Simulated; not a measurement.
**AlH₄ (doublet): correlated methods under varied settings at distance Al1–H4 along a hydrogen transfer = 1.674 Å**

What do other methods and options give for AlH₄ (doublet) at this geometry, and how long do they take?

The runs use an electronic-structure code, Gaussian basis; the settings change from run to run.

10 further runs of the same task are left out: 1 for a mislabelled method, 7 that didn't finish, 2 set aside as unsound or not needed.

### Step 1. The system

The geometry derives from fragments relaxed apart (PBE0/def2-TZVP) and kept rigid, so it is no stationary point. A hydrogen atom is moved between rigid fragments.

5 atoms, charge 0, spin multiplicity 2.

Atoms are counted from 1 here; the program's logs count them from 0.

Bond lengths: Al1–H2 1.586 Å, Al1–H3 1.586 Å, Al1–H4 1.674 Å. Angles: H2–Al1–H3 120.0°, H2–Al1–H4 120.0°, H3–Al1–H4 120.0°.

### Step 2. MP2 on ROHF/6-31G

Input file in.yaml:

```yaml
crystal:
  periodic: [false, false, false]
  atoms:
    - {symbol: Al, position_ang: [-0.088601, 0.000000, 0.000000]}
    - {symbol: H, position_ang: [-0.881524, 1.373384, 0.000000]}
    - {symbol: H, position_ang: [-0.881524, -1.373384, 0.000000]}
    - {symbol: H, position_ang: [1.585399, 0.000000, 0.000000]}
    - {symbol: H, position_ang: [2.549399, 0.000000, 0.000000]}
basis:
  gaussian: {orbitals: 6-31G, point_charges: [{charge: 0.50, position_ang: [6.638, 0.321, 0.445]}]}
magnetization: {spin_polarized: false, initial_magnetization: 1}
correlation: {method: mp2, electrons: all}
```

Started as:

```
$ dft run in.yaml --threads 1 --pin off --events-out ev --progress --plain --max-ram 2393MiB
```

Standard output:

```text
Functional definition: HF
  name "HF"
  cite "Fock, Z. Phys. 61, 126 (1930) doi:10.1007/BF01340294"
  parent pbe
  exchange = exact_x
  correlation = 0
266 factors; integrals over basis functions are off by at most 6.1e-4 eV
mean field evaluation 1: about -6640.7861 eV, gradient 6.5e0 eV
mean field evaluation 2: about -6640.7894 eV, gradient 6.5e0 eV
mean field evaluation 4: about -6641.2843 eV, gradient 6.1e-1 eV
mean field evaluation 8: about -6641.2982 eV, gradient 1.5e-3 eV
mean field -6641.29815579 eV, -244.0632055917 hartree, gradient 2.3e-6 eV, S^2 0.750000; 0 other end points of the search recorded, 0 dependent functions left out
mean field evaluation 16: about -6641.4523 eV, gradient 4.1e-1 eV
reference -6641.29815579 eV, -244.0632055917 hartree; 9, 8 occupied and 12, 13 virtual orbitals, 266 factors
second order -1.40565247 eV of doubles, -0.08230089 eV of singles
Total energy: -6642.78610915 eV, -244.1178868691 hartree
```

It took 0.12 s on 1 thread of Arm Neoverse V1, shared host.

### Step 3. BCCD(T) on ROHF/6-31G

in.yaml: that of step 2 with these lines changed.

```diff
@@ -9,4 +9,6 @@
 basis:
-  gaussian: {orbitals: 6-31G, point_charges: [{charge: 0.50, position_ang: [6.638, 0.321, 0.445]}]}
+  gaussian: {orbitals: 6-31G}
 magnetization: {spin_polarized: false, initial_magnetization: 1}
-correlation: {method: mp2, electrons: all}
+correlation: {method: bccd_t, electrons: valence}
+accuracy: high
+output: {forces: true}
```

Same command.

Standard output, shortened:

```text
Functional definition: HF
  name "HF"
  cite "Fock, Z. Phys. 61, 126 (1930) doi:10.1007/BF01340294"
  parent pbe
[...]
469 factors; integrals over basis functions are off by at most 3.1e-9 eV
[...]
mean field -6641.22918763 eV, -244.0606710586 hartree, gradient 2.7e-8 eV, S^2 0.750000; 1 other end points of the search recorded, 0 dependent functions left out
determinant -6641.22918763 eV, -244.0606710586 hartree, with singles and doubles -6643.22121267 eV, -244.1338766285 hartree
determinant -6639.87466791 eV, -244.0108933771 hartree, with singles and doubles -6642.19287849 eV, -244.0960860444 hartree
5 core orbitals not correlated: weight in the atoms' cores, before any rotation towards them, 1.000 or more for the frozen orbitals, at most 0.000 for the correlated occupied ones
reference -6641.22918763 eV, -244.0606710586 hartree; 4, 3 occupied and 12, 13 virtual orbitals, 469 factors
second order -1.31747467 eV of doubles, -0.08740798 eV of singles
cycle   1  -1.99574834 eV  change   -3.7e-3 eV  update   3.7e-3
[...]
cycle  18  -1.99362780 eV  change  -2.1e-10 eV  update  5.5e-10
perturbative correction -0.02217290 eV, -0.0008148391 hartree
[...]
Total energy: -6643.24498834 eV, -244.1347503682 hartree
Atom 0 at    -0.088601     0.000000     0.000000 Å, force    -1.262515     0.000000    -0.000000 eV/Å
Atom 1 at    -0.881524     1.373384     0.000000 Å, force    -0.404643     0.548316     0.000000 eV/Å
Atom 2 at    -0.881524    -1.373384     0.000000 Å, force    -0.404643    -0.548316     0.000000 eV/Å
Atom 3 at     1.585399     0.000000     0.000000 Å, force     1.900920    -0.000000    -0.000000 eV/Å
Atom 4 at     2.549399     0.000000     0.000000 Å, force     0.170881     0.000000     0.000000 eV/Å
Dipole moment:    -0.008061    -0.000000     0.000000 e Å
```

It took 1.1 s on 1 thread of Arm Neoverse V1, shared host.

From the report: correlation -2.0158 eV; largest double amplitude 0.05.

### Step 4. CASSCF(1,5)/6-31G

in.yaml: that of step 3 with these lines changed.

```diff
@@ -11,4 +11,3 @@
 magnetization: {spin_polarized: false, initial_magnetization: 1}
-correlation: {method: bccd_t, electrons: valence}
-accuracy: high
-output: {forces: true}
+correlation: {active_space: {window: {electrons: 1, orbitals: 5}}}
+scf: {lower_state_search: light}
```

Launched as before.

Standard output:

```text
Functional definition: HF
  name "HF"
  cite "Fock, Z. Phys. 61, 126 (1930) doi:10.1007/BF01340294"
  parent pbe
  exchange = exact_x
  correlation = 0
266 factors; integrals over basis functions are off by at most 6.1e-4 eV
mean field evaluation 1: about -6640.7184 eV, gradient 6.5e0 eV
mean field evaluation 2: about -6640.7217 eV, gradient 6.5e0 eV
mean field evaluation 4: about -6641.2146 eV, gradient 6.0e-1 eV
mean field evaluation 8: about -6641.2291 eV, gradient 1.7e-3 eV
mean field -6641.22908948 eV, -244.0606674515 hartree, gradient 2.5e-6 eV, S^2 0.750000; 0 other end points of the search recorded, 0 dependent functions left out
reference -6641.22908948 eV, -244.0606674515 hartree; 9, 8 occupied and 12, 13 virtual orbitals, 266 factors
state -6641.22908948 eV, -244.0606674515 hartree
Total energy: -6641.22908948 eV, -244.0606674515 hartree
```

It took 0.18 s on 1 thread of Arm Neoverse V1, shared host.

From the report: 5 determinants; active occupations 1.00, 0.00, 0.00, 0.00, 0.00. With so small a space the active step adds no correlation: the energy is the mean field's.

### Step 5. BCCD(T) on UHF/STO-3G

in.yaml: that of step 4 with these lines changed.

```diff
@@ -9,5 +9,6 @@
 basis:
-  gaussian: {orbitals: 6-31G}
-magnetization: {spin_polarized: false, initial_magnetization: 1}
-correlation: {active_space: {window: {electrons: 1, orbitals: 5}}}
-scf: {lower_state_search: light}
+  gaussian: {orbitals: STO-3G}
+magnetization: {spin_polarized: true, initial_magnetization: 1}
+correlation: {method: bccd_t, electrons: outside_noble_gas}
+scf: {omitted_lower_state_checks: [cluster_reference]}
+output: {forces: true}
```

Launched as before.

Standard output, shortened:

```text
Functional definition: HF
  name "HF"
  cite "Fock, Z. Phys. 61, 126 (1930) doi:10.1007/BF01340294"
  parent pbe
[...]
141 factors; integrals over basis functions are off by at most 2.5e-5 eV
[...]
mean field -6562.31034238 eV, -241.1604569887 hartree, gradient 7.3e-6 eV, S^2 0.782305; 0 other end points of the search recorded, 0 dependent functions left out
5 core orbitals not correlated: weight in the atoms' cores, before any rotation towards them, 0.999 or more for the frozen orbitals, at most 0.000 for the correlated occupied ones
reference -6562.31034238 eV, -241.1604569887 hartree; 4, 3 occupied and 4, 5 virtual orbitals, 141 factors
second order -0.99160587 eV of doubles, -0.00000000 eV of singles
cycle   1  -1.34815588 eV  change   -3.6e-1 eV  update   5.5e-2
[...]
cycle  10  -1.60973929 eV  change   -3.8e-6 eV  update   2.5e-6
perturbative correction -0.01397242 eV, -0.0005134770 hartree
[...]
Total energy: -6563.93405409 eV, -241.2201272937 hartree
Atom 0 at    -0.088601     0.000000     0.000000 Å, force    -2.136318     0.000000     0.000000 eV/Å
Atom 1 at    -0.881524     1.373384     0.000000 Å, force     0.540004    -1.267468     0.000000 eV/Å
Atom 2 at    -0.881524    -1.373384     0.000000 Å, force     0.540004     1.267468    -0.000000 eV/Å
Atom 3 at     1.585399     0.000000     0.000000 Å, force     1.518535     0.000000    -0.000000 eV/Å
Atom 4 at     2.549399     0.000000     0.000000 Å, force    -0.462224    -0.000000     0.000000 eV/Å
Dipole moment:     0.022837     0.000000     0.000000 e Å
Checks for a lower state left out: cluster_reference
```

It took 0.3 s on 1 thread of Arm Neoverse V1, shared host.

From the report: ⟨S²⟩ of the determinant 0.782 (pure doublet: 0.75); correlation -1.6237 eV; largest double amplitude 0.07.

### Step 6. BCCD on UHF/6-31G*

in.yaml: that of step 5 with these lines changed.

```diff
@@ -9,6 +9,4 @@
 basis:
-  gaussian: {orbitals: STO-3G}
+  gaussian: {orbitals: "6-31G*", point_charges: [{charge: -0.50, position_ang: [5.328, 0.098, 0.979]}]}
 magnetization: {spin_polarized: true, initial_magnetization: 1}
-correlation: {method: bccd_t, electrons: outside_noble_gas}
-scf: {omitted_lower_state_checks: [cluster_reference]}
-output: {forces: true}
+correlation: {method: bccd, electrons: outside_noble_gas, diis_vectors: 4}
```

Same command.

Standard output, shortened:

```text
Functional definition: HF
  name "HF"
  cite "Fock, Z. Phys. 61, 126 (1930) doi:10.1007/BF01340294"
  parent pbe
[...]
293 factors; integrals over basis functions are off by at most 5.9e-4 eV
[...]
mean field -6641.96784235 eV, -244.0878161190 hartree, gradient 2.4e-6 eV, S^2 0.775535; 4 other end points of the search recorded, 0 dependent functions left out
determinant -6641.96784235 eV, -244.0878161190 hartree, with singles and doubles -6644.18147530 eV, -244.1691656294 hartree
determinant -6640.84396792 eV, -244.0465144953 hartree, with singles and doubles -6643.45546185 eV, -244.1424851270 hartree
5 core orbitals not correlated: weight in the atoms' cores, before any rotation towards them, 1.000 or more for the frozen orbitals, at most 0.000 for the correlated occupied ones
reference -6641.96784235 eV, -244.0878161190 hartree; 4, 3 occupied and 18, 19 virtual orbitals, 293 factors
second order -1.57941640 eV of doubles, -0.00000000 eV of singles
cycle   1  -2.21396853 eV  change   -3.4e-4 eV  update   3.7e-3
[...]
cycle  11  -2.21295106 eV  change   -1.7e-6 eV  update   5.0e-6
Total energy: -6644.18079341 eV, -244.1691405703 hartree
```

It took 0.48 s on 1 thread of Arm Neoverse V1, shared host.

From the report: ⟨S²⟩ of the determinant 0.776 (pure doublet: 0.75); correlation -2.2130 eV; largest double amplitude 0.04.

### Step 7. NEVPT2(1,4)/6-31G

Input file in.yaml:

```yaml
crystal:
  periodic: [false, false, false]
  atoms:
    - {symbol: Al, position_ang: [-0.088601, 0.000000, 0.000000]}
    - {symbol: H, position_ang: [-0.881524, 1.373384, 0.000000]}
    - {symbol: H, position_ang: [-0.881524, -1.373384, 0.000000]}
    - {symbol: H, position_ang: [1.585399, 0.000000, 0.000000]}
    - {symbol: H, position_ang: [2.549399, 0.000000, 0.000000]}
basis:
  gaussian: {orbitals: 6-31G}
magnetization: {spin_polarized: false, initial_magnetization: 1}
correlation: {method: sc_nevpt2, electrons: all, active_space: {window: {electrons: 1, orbitals: 4}}}
```

The command is unchanged.

Standard output:

```text
Functional definition: HF
  name "HF"
  cite "Fock, Z. Phys. 61, 126 (1930) doi:10.1007/BF01340294"
  parent pbe
  exchange = exact_x
  correlation = 0
266 factors; integrals over basis functions are off by at most 6.1e-4 eV
mean field evaluation 1: about -6640.7184 eV, gradient 6.5e0 eV
mean field evaluation 2: about -6640.7217 eV, gradient 6.5e0 eV
mean field evaluation 4: about -6641.2146 eV, gradient 6.0e-1 eV
mean field evaluation 8: about -6641.2291 eV, gradient 1.7e-3 eV
mean field -6641.22908948 eV, -244.0606674515 hartree, gradient 2.5e-6 eV, S^2 0.750000; 0 other end points of the search recorded, 0 dependent functions left out
reference -6641.22908948 eV, -244.0606674515 hartree; 9, 8 occupied and 12, 13 virtual orbitals, 266 factors
state -6641.22908948 eV, -244.0606674515 hartree
state -6641.22908948 eV, -244.0606674515 hartree; corrected -6642.75564468 eV, -244.1167673204 hartree
WARN: 3 active orbitals are nearly empty or full. The corrections depend on them more than the energy does, and are more stable in an active space without them
Total energy: -6642.75564468 eV, -244.1167673204 hartree
```

It took 0.21 s on 1 thread of Arm Neoverse V1, shared host.

From the report: 2 determinants; active occupations 1.00, 0.00, 0.00, 0.00. The report marks this result as in doubt.

### Step 8. CCSD(T) on ROHF/STO-3G

in.yaml: that of step 7 with these lines changed.

```diff
@@ -9,4 +9,5 @@
 basis:
-  gaussian: {orbitals: 6-31G}
+  gaussian: {orbitals: STO-3G}
 magnetization: {spin_polarized: false, initial_magnetization: 1}
-correlation: {method: sc_nevpt2, electrons: all, active_space: {window: {electrons: 1, orbitals: 4}}}
+correlation: {method: ccsd_t, electrons: outside_noble_gas}
+output: {forces: true}
```

Launched as before.

Standard output, shortened:

```text
Functional definition: HF
  name "HF"
  cite "Fock, Z. Phys. 61, 126 (1930) doi:10.1007/BF01340294"
  parent pbe
[...]
141 factors; integrals over basis functions are off by at most 2.5e-5 eV
[...]
mean field -6562.06901302 eV, -241.1515882982 hartree, gradient 5.6e-7 eV, S^2 0.750000; 0 other end points of the search recorded, 0 dependent functions left out
[...]
5 core orbitals not correlated: weight in the atoms' cores, before any rotation towards them, 0.999 or more for the frozen orbitals, at most 0.000 for the correlated occupied ones
reference -6562.06901302 eV, -241.1515882982 hartree; 4, 3 occupied and 4, 5 virtual orbitals, 141 factors
second order -1.09137839 eV of doubles, -0.10908531 eV of singles
cycle   1  -1.60783095 eV  change   -4.0e-1 eV  update   5.8e-2
[...]
cycle  10  -1.85104767 eV  change   -3.0e-6 eV  update   1.5e-6
perturbative correction -0.01394923 eV, -0.0005126249 hartree
[...]
Total energy: -6563.93400992 eV, -241.2201256702 hartree
Atom 0 at    -0.088601     0.000000     0.000000 Å, force    -2.137839    -0.000000     0.000000 eV/Å
Atom 1 at    -0.881524     1.373384     0.000000 Å, force     0.539496    -1.266738     0.000000 eV/Å
Atom 2 at    -0.881524    -1.373384     0.000000 Å, force     0.539496     1.266738    -0.000000 eV/Å
Atom 3 at     1.585399     0.000000     0.000000 Å, force     1.523191     0.000000    -0.000000 eV/Å
Atom 4 at     2.549399     0.000000     0.000000 Å, force    -0.464344    -0.000000     0.000000 eV/Å
Dipole moment:     0.022837    -0.000000     0.000000 e Å
```

Wall time 0.24 s (1 thread of Arm Neoverse V1, shared host).

From the report: correlation -1.8650 eV; T1 0.024; largest double amplitude 0.07.

### Step 9. CCSDT(Q) on ROHF/6-31G

in.yaml: that of step 8 with these lines changed.

```diff
@@ -9,5 +9,7 @@
 basis:
-  gaussian: {orbitals: STO-3G}
+  gaussian: {orbitals: 6-31G}
 magnetization: {spin_polarized: false, initial_magnetization: 1}
-correlation: {method: ccsd_t, electrons: outside_noble_gas}
+hamiltonian: {pseudopotentials: {relativity: none}}
+correlation: {method: ccsdt_q, electrons: outside_noble_gas}
+accuracy: high
 output: {forces: true}
```

Same command.

Standard output, shortened:

```text
Functional definition: HF
  name "HF"
  cite "Fock, Z. Phys. 61, 126 (1930) doi:10.1007/BF01340294"
  parent pbe
[...]
469 factors; integrals over basis functions are off by at most 3.1e-9 eV
[...]
mean field -6641.22918763 eV, -244.0606710586 hartree, gradient 2.7e-8 eV, S^2 0.750000; 1 other end points of the search recorded, 0 dependent functions left out
determinant -6641.22918763 eV, -244.0606710586 hartree, with singles and doubles -6643.22121267 eV, -244.1338766285 hartree
determinant -6639.87466791 eV, -244.0108933771 hartree, with singles and doubles -6642.19287849 eV, -244.0960860444 hartree
5 core orbitals not correlated: weight in the atoms' cores, before any rotation towards them, 1.000 or more for the frozen orbitals, at most 0.000 for the correlated occupied ones
reference -6641.22918763 eV, -244.0606710586 hartree; 4, 3 occupied and 12, 13 virtual orbitals, 469 factors
second order -1.31747467 eV of doubles, -0.08740798 eV of singles
cycle   1  -1.78301133 eV  change   -3.8e-1 eV  update   5.6e-2
[...]
cycle  22  -2.02677774 eV  change   1.4e-11 eV  update  6.1e-10
perturbative correction -0.00086359 eV, -0.0000317365 hartree
[...]
Total energy: -6643.25682896 eV, -244.1351855031 hartree
Atom 0 at    -0.088601     0.000000     0.000000 Å, force    -1.255619     0.000000    -0.000000 eV/Å
Atom 1 at    -0.881524     1.373384     0.000000 Å, force    -0.409444     0.556214     0.000000 eV/Å
Atom 2 at    -0.881524    -1.373384     0.000000 Å, force    -0.409444    -0.556214     0.000000 eV/Å
Atom 3 at     1.585399     0.000000     0.000000 Å, force     1.904325    -0.000000    -0.000000 eV/Å
Atom 4 at     2.549399     0.000000     0.000000 Å, force     0.170182    -0.000000     0.000000 eV/Å
Dipole moment:    -0.007726    -0.000000     0.000000 e Å
```

Wall time 8.5 s (1 thread of Arm Neoverse V1, shared host).

From the report: correlation -2.0276 eV; T1 0.026; largest double amplitude 0.04.

### Step 10. The runs in one table


| level | correlated | functions | energy (eV) | from FCI (meV) | time |
| --- | --- | --- | --- | --- | --- |
| MP2 on ROHF/6-31G (beside a point charge) | all | 21 | -6642.7861 |  | 0.12 s |
| BCCD(T) on ROHF/6-31G | valence | 21 | -6643.2450 | 12.3 | 1.1 s |
| CASSCF(1,5)/6-31G |  | 21 | -6641.2291 | 2028.2 | 0.18 s |
| BCCD(T) on UHF/STO-3G | outside noble gas | 13 | -6563.9341 |  | 0.3 s |
| BCCD on UHF/6-31G* (beside a point charge) | outside noble gas | 27 | -6644.1808 |  | 0.48 s |
| NEVPT2(1,4)/6-31G † | all | 21 | -6642.7556 |  | 0.21 s |
| CCSD(T) on ROHF/STO-3G | outside noble gas | 13 | -6563.9340 |  | 0.24 s |
| CCSDT(Q) on ROHF/6-31G | outside noble gas | 21 | -6643.2568 |  | 8.5 s |

### Step 11. Summary of results

```
quantity                                              value
    runs                                                  8
quickest  MP2 on ROHF/6-31G (beside a point charge), 0.12 s
 slowest                      CCSDT(Q) on ROHF/6-31G, 8.5 s
```

**Reading.** Total energies in different bases, with other cores or another treatment of relativity can't be set against each other. CCSDT(Q) on ROHF/6-31G took 71 times as long as MP2 on ROHF/6-31G (beside a point charge); the jobs differ in more than the method. Hartree-Fock, CASSCF and CASCI lack dynamic correlation by design.
